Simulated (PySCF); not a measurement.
# C₂H₄: electronic structure in real space

Aim: take C₂H₄ and analyse its density (charges, bond critical points, surface potential), see where an electron leaves and enters and measure its response to a uniform field.

Computed with PySCF 2.14.0. Level: levels as typed in each script, gas phase, geometry from GFN2-xTB.

## (1) The system as given

SMILES `C=C`, 6 atoms, charge 0, spin multiplicity 1.

Bond lengths: C1–C2 1.316 Å, C1–H3 1.078 Å, C1–H4 1.078 Å, C2–H5 1.078 Å, C2–H6 1.078 Å. Angles: C2–C1–H3 122.0°, C2–C1–H4 122.0°, H3–C1–H4 116.0°, C1–C2–H5 122.0°, C1–C2–H6 122.0°, H5–C2–H6 116.0°.

As a file:

```xyz
6

C    -0.65817    0.00000    0.00000
C     0.65817    0.00000    0.00000
H    -1.22935   -0.91399    0.00000
H    -1.22935    0.91401    0.00000
H     1.22935    0.91401    0.00000
H     1.22935   -0.91399    0.00000
```

## (2) Density, bond paths and surface potential (PBE/def2-tzvp)

input.py

```python
import numpy as np
from pyscf import gto, scf, dft
from pyscf.scf import atom_ks, atom_hf
from scipy.linalg import block_diag

def solve(mol, dm0=None, hcore=None):
    mf = (dft.UKS if mol.spin else dft.RKS)(mol, xc='pbe')
    mf.grids.level = 3
    mf = mf.density_fit(auxbasis='def2-universal-jkfit')
    mf.conv_tol, mf.max_cycle = 1e-8, 80
    if hcore is not None:
        mf.get_hcore = lambda *args: hcore
    mf.kernel(dm0)
    if not mf.converged:
        mf = mf.newton().run(mf.mo_coeff, mf.mo_occ, max_cycle=30)
    assert mf.converged, 'SCF not converged'
    return mf

mol = gto.M(atom='''
C     -0.65817     0.00000     0.00000
C      0.65817     0.00000     0.00000
H     -1.22935    -0.91399     0.00000
H     -1.22935     0.91401     0.00000
H      1.22935     0.91401     0.00000
H      1.22935    -0.91399     0.00000
''', basis='def2-tzvp', charge=0, spin=0, verbose=4)
mf = solve(mol)
mf.analyze()
# spherically averaged free atoms, for the promolecule
atm = atom_ks.get_atm_nrks(mol, xc='pbe')
pro = block_diag(*[(atm[a[0]][2] * atm[a[0]][3]) @ atm[a[0]][2].T for a in mol._atom])
np.savez('result.npz', e=mf.e_tot, c=mf.mo_coeff, occ=mf.mo_occ, eps=mf.mo_energy, pro=pro, dip=mf.dip_moment(verbose=0), s2=mf.spin_square()[0])
```

Command:

```sh
$ OMP_NUM_THREADS=1 python input.py
```

## (4) Removing and adding an electron (PBE/def2-tzvp)

input.py

```python
import numpy as np
from pyscf import gto, scf, dft
from pyscf.scf import atom_ks, atom_hf
from scipy.linalg import block_diag

def solve(mol, dm0=None, hcore=None):
    mf = (dft.UKS if mol.spin else dft.RKS)(mol, xc='pbe')
    mf.grids.level = 3
    mf = mf.density_fit(auxbasis='def2-universal-jkfit')
    mf.conv_tol, mf.max_cycle = 1e-8, 80
    if hcore is not None:
        mf.get_hcore = lambda *args: hcore
    mf.kernel(dm0)
    if not mf.converged:
        mf = mf.newton().run(mf.mo_coeff, mf.mo_occ, max_cycle=30)
    assert mf.converged, 'SCF not converged'
    return mf

mol = gto.M(atom='''
C     -0.65817     0.00000     0.00000
C      0.65817     0.00000     0.00000
H     -1.22935    -0.91399     0.00000
H     -1.22935     0.91401     0.00000
H      1.22935     0.91401     0.00000
H      1.22935    -0.91399     0.00000
''', basis='def2-tzvp', charge=0, spin=0, verbose=4)
mf = solve(mol)
out = dict(e0=mf.e_tot, dm0=mf.make_rdm1(), c=mf.mo_coeff, occ=mf.mo_occ, eps=mf.mo_energy)
for name, dq, spin in [('cation', 1, 1)]:
    ion = mol.copy().set(charge=mol.charge + dq, spin=spin).build()
    mi = solve(ion)
    if spin and dq > 0 and mol.nao < 130:
        c, _, stable, _ = mi.stability(return_status=True)
        if not stable:
            mi = solve(ion, mi.make_rdm1(c, mi.mo_occ))
    print(name, 'vertical energy change / eV', (mi.e_tot - mf.e_tot) * 27.211386)
    out.update({'e_' + name: mi.e_tot, 'dm_' + name: mi.make_rdm1(), 's2_' + name: mi.spin_square()[0], 'eps_' + name: mi.mo_energy, 'occ_' + name: mi.mo_occ})
# spherically averaged free atoms, for the promolecule
atm = atom_ks.get_atm_nrks(mol, xc='pbe')
pro = block_diag(*[(atm[a[0]][2] * atm[a[0]][3]) @ atm[a[0]][2].T for a in mol._atom])
np.savez('result.npz', pro=pro, **out)
```

## (6) Response to an electric field (PBE/def2-tzvp)

Edit input.py of step 4 so:

```diff
@@ -26,13 +26,10 @@
 ''', basis='def2-tzvp', charge=0, spin=0, verbose=4)
+field = np.array([0.004, 0.0, 0.0])  # atomic units
+mol.set_common_orig(mol.atom_charges() @ mol.atom_coords() / mol.atom_charges().sum())
 mf = solve(mol)
-out = dict(e0=mf.e_tot, dm0=mf.make_rdm1(), c=mf.mo_coeff, occ=mf.mo_occ, eps=mf.mo_energy)
-for name, dq, spin in [('cation', 1, 1)]:
-    ion = mol.copy().set(charge=mol.charge + dq, spin=spin).build()
-    mi = solve(ion)
-    if spin and dq > 0 and mol.nao < 130:
-        c, _, stable, _ = mi.stability(return_status=True)
-        if not stable:
-            mi = solve(ion, mi.make_rdm1(c, mi.mo_occ))
-    print(name, 'vertical energy change / eV', (mi.e_tot - mf.e_tot) * 27.211386)
-    out.update({'e_' + name: mi.e_tot, 'dm_' + name: mi.make_rdm1(), 's2_' + name: mi.spin_square()[0], 'eps_' + name: mi.mo_energy, 'occ_' + name: mi.mo_occ})
+out = dict(dm0=mf.make_rdm1(), d0=mf.dip_moment(unit='AU'), e0=mf.e_tot)
+for name, sign in (('p', 1), ('m', -1)):
+    h = mf.get_hcore() + sign * np.einsum('x,xij->ij', field, mol.intor('int1e_r'))
+    mi = solve(mol, mf.make_rdm1(), h)
+    out.update({'dm' + name: mi.make_rdm1(), 'd' + name: mi.dip_moment(unit='AU'), 'e' + name: mi.e_tot})
 # spherically averaged free atoms, for the promolecule
```

(Steps that only read results are left out.)

Q: Predict the outcome of this session. Wanted: dipole moment; HOMO, LUMO; vertical ionisation energy; polarisability along the field.

The runs gave:

| quantity | value |
| --- | --- |
| dipole moment (PBE/def2-tzvp) | 0.00 D |
| HOMO, LUMO (PBE/def2-tzvp) | -6.79, -0.90 eV |
| vertical ionisation energy (PBE/def2-tzvp) | 10.72 eV |
| polarisability along the field (PBE/def2-tzvp) | 34.3 bohr³ |

In words: At PBE/def2-tzvp: The highest Hirshfeld charge is on H3, H4, H5 and H6 (+0.04 e), the lowest on C1 and C2 (−0.09 e). The ionisation energy from two SCF runs, 10.72 eV, lies 3.9 eV above −ε(HOMO) = 6.79 eV of the same level, PBE/def2-tzvp, since self-interaction lifts this functional's HOMO. The geometry was not optimised at these levels.

**Sources of the measured values.**

Ethylene is a planar molecule of D₂h symmetry, its two CH₂ groups joined by a σ and a π bond, and the spin–spin couplings map this framework. They were measured by ¹³C NMR on gaseous, doubly enriched ¹³C₂H₄ at room temperature and extrapolated to zero density. The one-bond couplings are ¹J(C,C) = 67.92 ± 0.02 Hz and ¹J(C,H) = 156.03 ± 0.02 Hz, and ²J(C,H) is −2.55 Hz [1]. Between protons the coupling is 2.53 Hz within a CH₂ group, 11.81 Hz cis and 19.18 Hz trans across the double bond, each ± 0.02 Hz [1]. The absolute shieldings of the isolated molecule, referenced to external liquid TMS, are 64.367 ± 0.003 ppm for ¹³C and 25.462 ± 0.002 ppm for ¹H [1].

The molecular symmetry divides the vibrations into infrared-active and infrared-inactive sets. Gas-phase fundamentals quoted from earlier work include the active modes ν₇ (CH₂ wag) at 949.3, ν₁₂ (CH₂ scissoring) at 1443.5, ν₁₁ (CH stretch) at 2988.7 and ν₉ (CH stretch) at 3105.5 cm⁻¹, and the inactive ν₈ at 943 and ν₃ (scissoring) at 1342 cm⁻¹ [4]. Anharmonicity is decisive for the CH stretches, whose harmonic wavenumbers lie higher by roughly 150 cm⁻¹.

Condensed surroundings move these bands unevenly. For ethylene held in a type I clathrate hydrate at 6 K, tentative assignments put ν₇ at 949.54, a component of ν₁₂ at 1434.79, ν₁₁ at 2974.33 and ν₉ at 3090.16 cm⁻¹ [4]. The wag is thus almost unmoved, while the CH stretches fall by 14–15 cm⁻¹. Bands tentatively given to ν₈ (937.25), ν₄ (1023.79), ν₆ (1222.66) and ν₃ (1338.13 cm⁻¹) also appear there [4], presumably because the water cage lowers the symmetry. Ethylene formed by adding hydrogen atoms to C₂H₂ ice at 10 K shows ν₇ at 956 and ν₁₂ at 1437 cm⁻¹ in reflection–absorption spectra [3]; the wag is here about 7 cm⁻¹ above its gas value.

Ethylene gas flowing in argon over activated carbon gave bands at 950, 1420, 2970 and 3129 cm⁻¹ [5]. The first agrees with ν₇. The others lie 19–24 cm⁻¹ from the nearest infrared-active gas-phase fundamentals listed here, possibly because they mark maxima of rotational envelopes, and are doubtful as band origins.

The π electrons give rise to the first strong absorption in the vacuum ultraviolet. At 1 mbar, ethylene gas shows a doublet with peaks at 172.8 and 174.1 nm [6], or 7.1–7.2 eV. The peaks stand on a continuum, and added argon shifts them to the red [6]. They fall where the π→3s Rydberg transition is known to begin, overlapping the broad π→π* band, so neither is a vertical π→π* energy.

Although it has no dipole moment, the neutral molecule binds a positron: resonant annihilation in low-pressure gas gives a binding energy of 20 ± 10 meV, the wide error bar reflecting additional uncertainties in the measurement [2].

Sources

[1] "Gas-Phase Studies of NMR Shielding and Indirect Spin–Spin Coupling in 13C-Enriched Ethane and Ethylene" (2024, doi:10.3390/molecules29184460)
[2] "Effect of chlorination on positron binding to hydrocarbons: experiment and theory" (2021, arXiv:2104.05338)
[3] "Formation of complex molecules in translucent clouds: Acetaldehyde, vinyl alcohol, ketene, and ethanol via nonenergetic processing of C2H2 ice" (2020, arXiv:2002.06971)
[4] "Infrared spectroscopy of clathrate hydrates for planetary science: the ethylene case" (2021, arXiv:2104.07107)
[5] "Ethylene Elimination Using Activated Carbons Obtained from Baru (Dipteryx alata vog.) Waste and Impregnated with Copper Oxide" (2024, doi:10.3390/molecules29122717)
[6] "Absorption spectroscopy of xenon and ethylene-noble gas mixtures at high pressure: Towards Bose-Einstein condensation of vacuum ultraviolet photons" (2016, arXiv:1608.00502)

Time and hardware: 3 timed runs behind this (inputs of 6 atoms) took 7.5 s to 2.2 min of wall time each, on one thread of Arm Neoverse N1. The hosts were shared with other jobs, which can slow a run.
